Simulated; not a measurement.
**AlNH (quartet): correlated methods under varied settings at distance N2–H3 = 2.727 Å**

What do other methods and options give for AlNH (quartet) at this geometry, and how long do they take?

Computed with an electronic-structure code, Gaussian basis. Level: the settings change from run to run.

20 further runs of the same task are left out: 6 for a known fault of the program, 12 that didn't finish, 2 set aside as unsound or not needed.

## (1) The geometry

The geometry derives from a PBE0/def2-TZVP stationary point (not a proven minimum). One bond is set to the value named and the two fragments are kept rigid.

3 atoms, charge 0, spin multiplicity 4.

Atoms are counted from 1 here; the program's logs count them from 0.

Bond lengths: Al1–N2 1.909 Å.

## (2) BCCD on ROHF/6-31G

File in.yaml:

```yaml
crystal:
  periodic: [false, false, false]
  atoms:
    - {symbol: Al, position_ang: [0.000000, 0.005645, 0.705855]}
    - {symbol: N, position_ang: [0.000000, 0.158406, -1.196994]}
    - {symbol: H, position_ang: [0.000000, -2.352392, -2.261148]}
basis:
  gaussian: {orbitals: 6-31G, fitting: {mean_field: def2-universal-jkfit}}
magnetization: {spin_polarized: false, initial_magnetization: 3}
correlation: {method: bccd, electrons: all}
```

Launch:

```
dft run in.yaml --threads 1 --pin off --events-out ev --progress --plain --max-ram 2393MiB
```

Standard output (excerpt; [...] marks lines left out):

```text
Functional definition: HF
  name "HF"
  cite "Fock, Z. Phys. 61, 126 (1930) doi:10.1007/BF01340294"
  parent pbe
[...]
223 factors; integrals over basis functions are off by at most 1.8e-1 eV
[...]
mean field -8074.75550346 eV, -296.7417914864 hartree, gradient 2.9e-6 eV, S^2 3.750000; 15 other end points of the search recorded, 0 dependent functions left out
[...]
determinant -8074.75550346 eV, -296.7417914864 hartree, with singles and doubles -8077.70384760 eV, -296.8501411351 hartree
determinant -8074.23936080 eV, -296.7228235934 hartree, with singles and doubles -8077.69442066 eV, -296.8497947012 hartree
determinant -8074.20850119 eV, -296.7216895237 hartree, with singles and doubles -8077.64633877 eV, -296.8480277246 hartree
determinant -8069.66659317 eV, -296.5547774826 hartree, with singles and doubles -8073.55271251 eV, -296.6975897341 hartree
determinant -8074.75550346 eV, -296.7417914864 hartree, with singles and doubles -8077.69390957 eV, -296.8497759190 hartree
determinant -8074.23936080 eV, -296.7228235934 hartree, with singles and doubles -8077.72040614 eV, -296.8507496499 hartree
determinant -8074.20850119 eV, -296.7216895237 hartree, with singles and doubles -8077.66262003 eV, -296.8486260499 hartree
reference -8074.75550346 eV, -296.7417914864 hartree; 12, 9 occupied and 12, 15 virtual orbitals, 223 factors
second order -2.28325191 eV of doubles, -0.03812931 eV of singles
cycle   1  -2.94988226 eV  change   -1.1e-2 eV  update   3.2e-2
[...]
cycle  24  -2.92317374 eV  change   -1.8e-5 eV  update   8.2e-6
Total energy: -8077.67867720 eV, -296.8492161400 hartree
```

Wall time 2.4 s (1 thread of Arm Neoverse V2, shared host).

From the report: correlation -2.9232 eV; largest double amplitude 0.08.

## (3) CCSD on UHF/6-31G

File in.yaml:

```yaml
crystal:
  periodic: [false, false, false]
  atoms:
    - {symbol: Al, position_ang: [0.000000, 0.005645, 0.705855]}
    - {symbol: N, position_ang: [0.000000, 0.158406, -1.196994]}
    - {symbol: H, position_ang: [0.000000, -2.352392, -2.261148]}
basis:
  gaussian: {orbitals: 6-31G}
magnetization: {spin_polarized: true, initial_magnetization: 3}
correlation: {method: ccsd, electrons: outside_noble_gas}
scf: {omitted_lower_state_checks: [cluster_reference]}
```

Same command.

Standard output (excerpt; [...] marks lines left out):

```text
Functional definition: HF
  name "HF"
  cite "Fock, Z. Phys. 61, 126 (1930) doi:10.1007/BF01340294"
  parent pbe
[...]
305 factors; integrals over basis functions are off by at most 1.8e-4 eV
[...]
mean field -8074.84555617 eV, -296.7451008624 hartree, gradient 3.3e-6 eV, S^2 3.853748; 18 other end points of the search recorded, 0 dependent functions left out
6 core orbitals not correlated: weight in the atoms' cores, before any rotation towards them, 1.000 or more for the frozen orbitals, at most 0.000 for the correlated occupied ones
reference -8074.84555617 eV, -296.7451008624 hartree; 6, 3 occupied and 12, 15 virtual orbitals, 305 factors
second order -2.11050738 eV of doubles, -0.00000000 eV of singles
cycle   1  -2.45969124 eV  change   -3.5e-1 eV  update   7.7e-2
[...]
cycle  28  -2.78283994 eV  change    4.4e-6 eV  update   7.4e-6
Total energy: -8077.62839611 eV, -296.8473683438 hartree
Checks for a lower state left out: cluster_reference
```

Wall time 0.84 s (1 thread of Arm Neoverse V2, shared host).

From the report: ⟨S²⟩ of the determinant 3.854 (pure quartet: 3.75); correlation -2.7828 eV; T1 0.155; largest double amplitude 0.10.

## (4) NEVPT2(5,8)/6-31G

File in.yaml:

```yaml
crystal:
  periodic: [false, false, false]
  atoms:
    - {symbol: Al, position_ang: [0.000000, 0.005645, 0.705855]}
    - {symbol: N, position_ang: [0.000000, 0.158406, -1.196994]}
    - {symbol: H, position_ang: [0.000000, -2.352392, -2.261148]}
basis:
  gaussian: {orbitals: 6-31G}
magnetization: {spin_polarized: false, initial_magnetization: 3}
hamiltonian: {pseudopotentials: {relativity: none}}
correlation: {method: sc_nevpt2, electrons: outside_noble_gas, active_space: {window: {electrons: 5, orbitals: 8}}}
scf: {lower_state_search: light}
output: {forces: true}
```

Same command.

Standard output (excerpt; [...] marks lines left out):

```text
Functional definition: HF
  name "HF"
  cite "Fock, Z. Phys. 61, 126 (1930) doi:10.1007/BF01340294"
  parent pbe
[...]
305 factors; integrals over basis functions are off by at most 1.8e-4 eV
[...]
mean field -8074.75646448 eV, -296.7418268032 hartree, gradient 4.9e-6 eV, S^2 3.750000; 15 other end points of the search recorded, 0 dependent functions left out
reference -8074.75646448 eV, -296.7418268032 hartree; 12, 9 occupied and 12, 15 virtual orbitals, 305 factors
state -8075.87712761 eV, -296.7830104137 hartree
state -8075.87712761 eV, -296.7830104137 hartree; corrected -8076.92753177 eV, -296.8216120546 hartree
state -8075.53488848 eV, -296.7704333575 hartree
state -8075.53488848 eV, -296.7704333575 hartree; corrected -8077.33576744 eV, -296.8366144385 hartree
state -8075.53488848 eV, -296.7704333575 hartree; corrected -8077.33576744 eV, -296.8366144385 hartree
state -8075.54703967 eV, -296.7708799053 hartree
state -8075.54703967 eV, -296.7708799053 hartree; corrected -8077.30794532 eV, -296.8355919944 hartree
state -8075.53488848 eV, -296.7704333575 hartree; corrected -8077.33576744 eV, -296.8366144385 hartree
[...]
WARN: the results are in doubt because another end's mean lies 0.342 eV lower, and its corrected mean 0.408 eV higher
Total energy: -8077.33576744 eV, -296.8366144385 hartree
Atom 0 at     0.000000     0.005645     0.705855 Å, force     0.000000    -0.090473     1.656310 eV/Å
Atom 1 at     0.000000     0.158406    -1.196994 Å, force    -0.000000     0.246773    -1.557858 eV/Å
Atom 2 at     0.000000    -2.352392    -2.261148 Å, force    -0.000000    -0.156300    -0.098452 eV/Å
Dipole moment:    -0.000000     0.029090     0.434843 e Å
In doubt: another end's mean lies 0.342 eV lower, and its corrected mean 0.408 eV higher
```

It took 4.9 s on 1 thread of Arm Neoverse V2, shared host.

From the report: 300 determinants; active occupations 1.89, 1.00, 1.00, 1.00, 0.05, 0.05, 0.01, 0.00. Mind the lines of doubt at the end of the log.

## (5) BCCD on ROHF/6-31G

File in.yaml:

```yaml
crystal:
  periodic: [false, false, false]
  atoms:
    - {symbol: Al, position_ang: [0.000000, 0.005645, 0.705855]}
    - {symbol: N, position_ang: [0.000000, 0.158406, -1.196994]}
    - {symbol: H, position_ang: [0.000000, -2.352392, -2.261148]}
basis:
  gaussian: {orbitals: 6-31G}
magnetization: {spin_polarized: false, initial_magnetization: 3}
correlation: {method: bccd, electrons: outside_noble_gas}
accuracy: high
scf: {lower_state_search: off}
```

The command is unchanged.

Standard output (excerpt; [...] marks lines left out):

```text
Functional definition: HF
  name "HF"
  cite "Fock, Z. Phys. 61, 126 (1930) doi:10.1007/BF01340294"
  parent pbe
[...]
539 factors; integrals over basis functions are off by at most 3.2e-9 eV
[...]
mean field -8074.75658727 eV, -296.7418313155 hartree, gradient 3.7e-8 eV, S^2 3.750000; 0 other end points of the search recorded, 0 dependent functions left out
6 core orbitals not correlated: weight in the atoms' cores, before any rotation towards them, 1.000 or more for the frozen orbitals, at most 0.000 for the correlated occupied ones
reference -8074.75658727 eV, -296.7418313155 hartree; 6, 3 occupied and 12, 15 virtual orbitals, 539 factors
second order -2.16034183 eV of doubles, -0.03740993 eV of singles
cycle   1  -2.59585182 eV  change   -4.0e-1 eV  update   7.6e-2
[...]
cycle  62  -2.80857871 eV  change  -5.1e-10 eV  update  3.7e-10
Total energy: -8077.56516598 eV, -296.8450446794 hartree
Checks for a lower state left out: stability, starts, cluster_reference, orbital_swaps, neighbouring_geometries, increment
```

Run time: 0.72 s. Hardware: 1 thread of Arm Neoverse V2, shared host.

From the report: correlation -2.8086 eV; largest double amplitude 0.08.

## (6) MP2 on ROHF/6-31G

Changes to in.yaml since step 5:

```diff
@@ -9,4 +9,3 @@
 magnetization: {spin_polarized: false, initial_magnetization: 3}
-correlation: {method: bccd, electrons: outside_noble_gas}
-accuracy: high
-scf: {lower_state_search: off}
+correlation: {method: mp2, electrons: all}
+output: {forces: true}
```

The command is unchanged.

Standard output (excerpt; [...] marks lines left out):

```text
Functional definition: HF
  name "HF"
  cite "Fock, Z. Phys. 61, 126 (1930) doi:10.1007/BF01340294"
  parent pbe
[...]
305 factors; integrals over basis functions are off by at most 1.8e-4 eV
[...]
mean field -8074.75646448 eV, -296.7418268032 hartree, gradient 4.9e-6 eV, S^2 3.750000; 15 other end points of the search recorded, 0 dependent functions left out
[...]
reference -8074.75646448 eV, -296.7418268032 hartree; 12, 9 occupied and 12, 15 virtual orbitals, 305 factors
second order -2.28323643 eV of doubles, -0.03812217 eV of singles
[...]
Total energy: -8077.07782308 eV, -296.8271351581 hartree
Atom 0 at     0.000000     0.005645     0.705855 Å, force    -0.000000    -0.097737     1.710797 eV/Å
Atom 1 at     0.000000     0.158406    -1.196994 Å, force     0.000000     0.254139    -1.614492 eV/Å
Atom 2 at     0.000000    -2.352392    -2.261148 Å, force     0.000000    -0.156402    -0.096305 eV/Å
Dipole moment:     0.000000     0.002918     0.355400 e Å
```

Wall time 0.87 s (1 thread of Arm Neoverse V2, shared host).

## (7) CCSD on UHF/def2-mTZVP

File in.yaml:

```yaml
crystal:
  periodic: [false, false, false]
  atoms:
    - {symbol: Al, position_ang: [0.000000, 0.005645, 0.705855]}
    - {symbol: N, position_ang: [0.000000, 0.158406, -1.196994]}
    - {symbol: H, position_ang: [0.000000, -2.352392, -2.261148]}
basis:
  gaussian: {orbitals: def2-mTZVP}
magnetization: {spin_polarized: true, initial_magnetization: 3}
hamiltonian: {pseudopotentials: {relativity: scalar}}
correlation: {method: ccsd, electrons: outside_noble_gas}
accuracy: high
```

Same command.

Standard output (excerpt; [...] marks lines left out):

```text
Functional definition: HF
  name "HF"
  cite "Fock, Z. Phys. 61, 126 (1930) doi:10.1007/BF01340294"
  parent pbe
[...]
747 factors; integrals over basis functions are off by at most 3.7e-9 eV
[...]
mean field -8088.05109218 eV, -297.2303953598 hartree, gradient 6.0e-8 eV, S^2 3.818910; 20 other end points of the search recorded, 0 dependent functions left out
determinant -8088.05109218 eV, -297.2303953598 hartree, with singles and doubles -8092.75337133 eV, -297.4032009313 hartree
determinant -8087.51269202 eV, -297.2106095187 hartree, with singles and doubles -8092.54529865 eV, -297.3955544013 hartree
determinant -8087.46706605 eV, -297.2089327953 hartree, with singles and doubles -8092.49711392 eV, -297.3937836450 hartree
determinant -8086.39277460 eV, -297.1694533126 hartree, with singles and doubles -8090.45614514 eV, -297.3187794259 hartree
[...]
determinant -8084.79746184 eV, -297.1108266499 hartree, with singles and doubles -8089.61284425 eV, -297.2877886897 hartree
determinant -8088.05109218 eV, -297.2303953598 hartree, with singles and doubles -8092.75512578 eV, -297.4032654062 hartree
determinant -8087.51269202 eV, -297.2106095187 hartree, with singles and doubles -8092.55315360 eV, -297.3958430651 hartree
determinant -8087.46706605 eV, -297.2089327953 hartree, with singles and doubles -8092.50772838 eV, -297.3941737192 hartree
6 core orbitals not correlated: weight in the atoms' cores, before any rotation towards them, 1.000 or more for the frozen orbitals, at most 0.000 for the correlated occupied ones
reference -8088.05109218 eV, -297.2303953598 hartree; 6, 3 occupied and 32, 35 virtual orbitals, 747 factors
second order -3.88390501 eV of doubles, -0.00000000 eV of singles
cycle   1  -4.70403045 eV  change    3.2e-6 eV  update   4.1e-6
[...]
cycle  24  -4.70402430 eV  change  -1.8e-10 eV  update  6.0e-10
Total energy: -8092.75511648 eV, -297.4032650642 hartree
Relativity: scalar
```

Wall time 12 s (1 thread of Arm Neoverse V2, shared host).

From the report: ⟨S²⟩ of the determinant 3.819 (pure quartet: 3.75); correlation -4.7040 eV; T1 0.031; largest double amplitude 0.09.

## (8) MP2 on UHF/6-31G

File in.yaml:

```yaml
crystal:
  periodic: [false, false, false]
  atoms:
    - {symbol: Al, position_ang: [0.000000, 0.005645, 0.705855]}
    - {symbol: N, position_ang: [0.000000, 0.158406, -1.196994]}
    - {symbol: H, position_ang: [0.000000, -2.352392, -2.261148]}
basis:
  gaussian: {orbitals: 6-31G}
magnetization: {spin_polarized: true, initial_magnetization: 3}
correlation: {method: mp2, electrons: outside_noble_gas}
```

The command is unchanged.

Standard output (excerpt; [...] marks lines left out):

```text
Functional definition: HF
  name "HF"
  cite "Fock, Z. Phys. 61, 126 (1930) doi:10.1007/BF01340294"
  parent pbe
[...]
305 factors; integrals over basis functions are off by at most 1.8e-4 eV
[...]
mean field -8074.84555617 eV, -296.7451008624 hartree, gradient 3.3e-6 eV, S^2 3.853748; 18 other end points of the search recorded, 0 dependent functions left out
6 core orbitals not correlated: weight in the atoms' cores, before any rotation towards them, 1.000 or more for the frozen orbitals, at most 0.000 for the correlated occupied ones
reference -8074.84555617 eV, -296.7451008624 hartree; 6, 3 occupied and 12, 15 virtual orbitals, 305 factors
second order -2.11050738 eV of doubles, -0.00000000 eV of singles
Total energy: -8076.95606355 eV, -296.8226605778 hartree
```

It took 0.6 s on 1 thread of Arm Neoverse V2, shared host.

From the report: ⟨S²⟩ of the determinant 3.854 (pure quartet: 3.75).

## (9) BCCD on ROHF/6-31G

Changes to in.yaml since step 8:

```diff
@@ -8,3 +8,3 @@
   gaussian: {orbitals: 6-31G}
-magnetization: {spin_polarized: true, initial_magnetization: 3}
-correlation: {method: mp2, electrons: outside_noble_gas}
+magnetization: {spin_polarized: false, initial_magnetization: 3}
+correlation: {method: bccd, electrons: all}
```

Same command.

Standard output (excerpt; [...] marks lines left out):

```text
Functional definition: HF
  name "HF"
  cite "Fock, Z. Phys. 61, 126 (1930) doi:10.1007/BF01340294"
  parent pbe
[...]
305 factors; integrals over basis functions are off by at most 1.8e-4 eV
[...]
mean field -8074.75646448 eV, -296.7418268032 hartree, gradient 4.9e-6 eV, S^2 3.750000; 15 other end points of the search recorded, 0 dependent functions left out
[...]
determinant -8074.75646448 eV, -296.7418268032 hartree, with singles and doubles -8077.70477664 eV, -296.8501752767 hartree
determinant -8074.24034003 eV, -296.7228595796 hartree, with singles and doubles -8077.69530166 eV, -296.8498270776 hartree
determinant -8074.20949997 eV, -296.7217262282 hartree, with singles and doubles -8077.64729604 eV, -296.8480629036 hartree
determinant -8069.66795438 eV, -296.5548275061 hartree, with singles and doubles -8073.55407088 eV, -296.6976396534 hartree
determinant -8074.75646448 eV, -296.7418268032 hartree, with singles and doubles -8077.69484543 eV, -296.8498103113 hartree
determinant -8074.24034003 eV, -296.7228595796 hartree, with singles and doubles -8077.72128535 eV, -296.8507819606 hartree
determinant -8074.20949997 eV, -296.7217262282 hartree, with singles and doubles -8077.66358012 eV, -296.8486613323 hartree
reference -8074.75646448 eV, -296.7418268032 hartree; 12, 9 occupied and 12, 15 virtual orbitals, 305 factors
second order -2.28323643 eV of doubles, -0.03812217 eV of singles
cycle   1  -2.94986716 eV  change   -1.1e-2 eV  update   3.2e-2
[...]
cycle  24  -2.92314964 eV  change   -2.0e-5 eV  update   8.7e-6
Total energy: -8077.67961412 eV, -296.8492505712 hartree
```

Wall time 2.6 s (1 thread of Arm Neoverse V2, shared host).

From the report: correlation -2.9231 eV; largest double amplitude 0.08.

## (10) BCCD(T) on ROHF/def2-SVPD

Changes to in.yaml since step 9:

```diff
@@ -7,4 +7,6 @@
 basis:
-  gaussian: {orbitals: 6-31G}
+  gaussian: {orbitals: def2-SVPD}
 magnetization: {spin_polarized: false, initial_magnetization: 3}
-correlation: {method: bccd, electrons: all}
+correlation: {method: bccd_t, electrons: outside_noble_gas, diis_vectors: 12}
+accuracy: high
+output: {forces: true}
```

The command is unchanged.

Standard output (excerpt; [...] marks lines left out):

```text
Functional definition: HF
  name "HF"
  cite "Fock, Z. Phys. 61, 126 (1930) doi:10.1007/BF01340294"
  parent pbe
[...]
987 factors; integrals over basis functions are off by at most 3.2e-9 eV
[...]
mean field -8072.49274500 eV, -296.6586366467 hartree, gradient 2.5e-8 eV, S^2 3.750000; 17 other end points of the search recorded, 0 dependent functions left out
[...]
determinant -8072.49274500 eV, -296.6586366467 hartree, with singles and doubles -8077.42089398 eV, -296.8397427814 hartree
determinant -8071.86668913 eV, -296.6356295176 hartree, with singles and doubles -8077.23585866 eV, -296.8329428588 hartree
determinant -8071.83184580 eV, -296.6343490489 hartree, with singles and doubles -8077.18419656 eV, -296.8310443114 hartree
determinant -8067.15012670 eV, -296.4622990455 hartree, with singles and doubles -8073.25027302 eV, -296.6864752879 hartree
[...]
6 core orbitals not correlated: weight in the atoms' cores, before any rotation towards them, 1.000 or more for the frozen orbitals, at most 0.000 for the correlated occupied ones
reference -8072.49274500 eV, -296.6586366467 hartree; 6, 3 occupied and 40, 43 virtual orbitals, 987 factors
second order -4.00705078 eV of doubles, -0.09738585 eV of singles
cycle   1  -4.94737760 eV  change    1.8e-3 eV  update   1.2e-2
[...]
cycle  37  -4.93772289 eV  change  -2.3e-10 eV  update  4.0e-10
perturbative correction -0.14967014 eV, -0.0055002760 hartree
[...]
Total energy: -8077.58013803 eV, -296.8455948921 hartree
Atom 0 at     0.000000     0.005645     0.705855 Å, force    -0.000000    -0.001427     0.517143 eV/Å
Atom 1 at     0.000000     0.158406    -1.196994 Å, force     0.000000     0.075970    -0.455167 eV/Å
Atom 2 at     0.000000    -2.352392    -2.261148 Å, force    -0.000000    -0.074543    -0.061976 eV/Å
Dipole moment:     0.000000     0.112460     0.333336 e Å
```

It took 28 s on 1 thread of Arm Neoverse V2, shared host; peak memory 0.41 GiB.

From the report: correlation -5.0874 eV; largest double amplitude 0.09.

## (11) All runs side by side

Where basis and cores are those of an earlier FCI/6-31G run (-8077.7798 eV), and the state is the same kind, the miss against it is given. † marks a result that the program doubts.

```csv
level,correlated,functions,energy (eV),from FCI (meV),time
BCCD on ROHF/6-31G,all,24,-8077.6787,,2.4 s
CCSD on UHF/6-31G,outside noble gas,24,-8077.6284,151.4,0.84 s
"NEVPT2(5,8)/6-31G †",outside noble gas,24,-8077.3358,,4.9 s
BCCD on ROHF/6-31G,outside noble gas,24,-8077.5652,214.6,0.72 s
MP2 on ROHF/6-31G,all,24,-8077.0778,,0.87 s
CCSD on UHF/def2-mTZVP (relativity set),outside noble gas,44,-8092.7551,,12 s
MP2 on UHF/6-31G,outside noble gas,24,-8076.9561,823.7,0.6 s
BCCD on ROHF/6-31G,all,24,-8077.6796,,2.6 s
BCCD(T) on ROHF/def2-SVPD,outside noble gas,52,-8077.5801,,28 s
```

## (12) Outcome

| quantity | value |
| --- | --- |
| runs | 9 |
| quickest | MP2 on UHF/6-31G, 0.6 s |
| slowest | BCCD(T) on ROHF/def2-SVPD, 28 s |

**Reading.** Total energies in different bases, with other cores or another treatment of relativity can't be set against each other. BCCD(T) on ROHF/def2-SVPD took 47 times as long as MP2 on UHF/6-31G; the jobs differ in more than the method. Among the correlated runs with a miss given, it spans +151 to +824 meV.
